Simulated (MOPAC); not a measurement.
Job for MOPAC: PM3 on CH3Cl (SMILES CCl), a point of a bond scan (R = 3.589 Å).

```
PM3 1SCF PRECISE CHARGE=0 THREADS=1
CH3Cl

C     -1.13203086 1    -0.05804105 1    -0.02637259 1
Cl     2.45110102 1     0.12567191 1     0.05710259 1
H     -1.42221607 1    -0.70023707 1    -0.85239315 1
H     -1.47516431 1    -0.47156717 1     0.91712554 1
H     -1.52253074 1     0.94518825 1    -0.16770178 1
```

Program output:

```
*******************************************************************************
 **                                                                           **
 **                              MOPAC v23.2.5                                **
 **                                                                           **
 *******************************************************************************
 ** MOPAC's Digital Object Identifier: https://doi.org/10.5281/zenodo.6511958 **
 **                                                                           **
 ** Please cite the open-source release paper for use of this MOPAC version:  **
 ** J. E. Moussa and J. J. P. Stewart (2026)                                  **
 ** MOPAC: An open-source semiempirical molecular orbital program             **
 ** J. Open Source Softw., 11(119), 8025, https://doi.org/10.21105/joss.08025 **
 *******************************************************************************

                              PM3 CALCULATION RESULTS

 *******************************************************************************
 *  PM3        - The PM3 Hamiltonian to be used
 *
 *
 *
 *                 CHARGE ON SYSTEM = 0
 *
 *
 *
 *  PRECISE    - TIGHTER CRITERIA TO BE USED
 *  1SCF       - DO 1 SCF AND THEN STOP
 *  THREADS=1  - MULTI-THREADING NOT USED
 *  T=         - A TIME OF 172800.0 SECONDS REQUESTED
 *  DUMP=N     - RESTART FILE WRITTEN EVERY 7200.0 SECONDS REQUESTED
 *******************************************************************************
PM3 1SCF PRECISE CHARGE=0 THREADS=1
 CH3Cl

   ATOM   CHEMICAL          X               Y               Z
  NUMBER   SYMBOL      (ANGSTROMS)     (ANGSTROMS)     (ANGSTROMS)

     1       C         -1.13203086  *  -0.05804105  *  -0.02637259  *
     2      Cl          2.45110102  *   0.12567191  *   0.05710259  *
     3       H         -1.42221607  *  -0.70023707  *  -0.85239315  *
     4       H         -1.47516431  *  -0.47156717  *   0.91712554  *
     5       H         -1.52253074  *   0.94518825  *  -0.16770178  *



          CARTESIAN COORDINATES

    NO.       ATOM           X           Y           Z

     1         C         -1.1320     -0.0580     -0.0264
     2        Cl          2.4511      0.1257      0.0571
     3         H         -1.4222     -0.7002     -0.8524
     4         H         -1.4752     -0.4716      0.9171
     5         H         -1.5225      0.9452     -0.1677

  H: (PM3): J. J. P. STEWART, J. COMP. CHEM. 10, 209 (1989).
  C: (PM3): J. J. P. STEWART, J. COMP. CHEM. 10, 209 (1989).
 Cl: (PM3): J. J. P. STEWART, J. COMP. CHEM. 10, 209 (1989).

           Empirical Formula: C H3 Cl  =     5 atoms



      MOLECULAR POINT GROUP   :   C3v


      RHF CALCULATION, NO. OF DOUBLY OCCUPIED LEVELS = 7


 -------------------------------------------------------------------------------
 PM3 1SCF PRECISE CHARGE=0 THREADS=1
 CH3Cl



     1SCF WAS SPECIFIED, SO BFGS WAS NOT USED
     SCF FIELD WAS ACHIEVED


                              PM3 CALCULATION
                                                       MOPAC v23.2.5 Linux




          FINAL HEAT OF FORMATION =        111.33510 KCAL/MOL =     465.82608 KJ/MOL


          COSMO AREA              =         97.24 SQUARE ANGSTROMS
          COSMO VOLUME            =         74.88 CUBIC ANGSTROMS

          IONIZATION POTENTIAL    =          8.638682 EV
          HOMO LUMO ENERGIES (EV) =         -8.639 -4.201
          NO. OF FILLED LEVELS    =          7
          MOLECULAR WEIGHT        =         50.4877         POINT GROUP:  C3v

          MOLECULAR DIMENSIONS (Angstroms)

            Atom       Atom       Distance
            H     4   Cl     2     4.06348
            H     3    H     5     1.78502
            H     5   Cl     2     1.49533


          SCF CALCULATIONS        =          1





   ATOM   CHEMICAL          X               Y               Z
  NUMBER   SYMBOL      (ANGSTROMS)     (ANGSTROMS)     (ANGSTROMS)

     1       C         -1.13203086  *  -0.05804105  *  -0.02637259  *
     2      Cl          2.45110102  *   0.12567191  *   0.05710259  *
     3       H         -1.42221607  *  -0.70023707  *  -0.85239315  *
     4       H         -1.47516431  *  -0.47156717  *   0.91712554  *
     5       H         -1.52253074  *   0.94518825  *  -0.16770178  *

                             CARTESIAN COORDINATES

   1    C       -1.132030860    -0.058041050    -0.026372590
   2   Cl        2.451101020     0.125671910     0.057102590
   3    H       -1.422216070    -0.700237070    -0.852393150
   4    H       -1.475164310    -0.471567170     0.917125540
   5    H       -1.522530740     0.945188250    -0.167701780


           Empirical Formula: C H3 Cl  =     5 atoms



      MOLECULAR POINT GROUP   :   C3v


                  EIGENVALUES
 -52.11591 -29.59463 -15.67510 -15.67508  -9.54475  -9.54475  -8.63868  -4.20075
   2.04440   2.69851   2.69853


              NET ATOMIC CHARGES AND DIPOLE CONTRIBUTIONS

  ATOM NO.   TYPE          CHARGE      No. of ELECS.   s-Pop       p-Pop
    1          C           0.255233        3.7448     1.22068     2.52408
    2         Cl          -0.378556        7.3786     1.99996     5.37860
    3          H           0.041105        0.9589     0.95890
    4          H           0.041108        0.9589     0.95889
    5          H           0.041111        0.9589     0.95889
 DIPOLE           X         Y         Z       TOTAL
 POINT-CHG.    -6.717    -0.344    -0.156     6.728
 HYBRID        -0.088    -0.005    -0.002     0.088
 SUM           -6.806    -0.349    -0.159     6.816


          ATOMIC ORBITAL ELECTRON POPULATIONS

     Atom    s        px        py        pz
    1  C   1.22068   0.56327   0.97997   0.98084
    2 Cl   1.99996   1.38068   1.99827   1.99964
    3  H   0.95890
    4  H   0.95889
    5  H   0.95889

 **********************
 *                    *
 * JOB ENDED NORMALLY *
 *                    *
 **********************




 == MOPAC DONE ==
```

The run finished.

Cost: about 0.020 core-seconds (a rough figure).
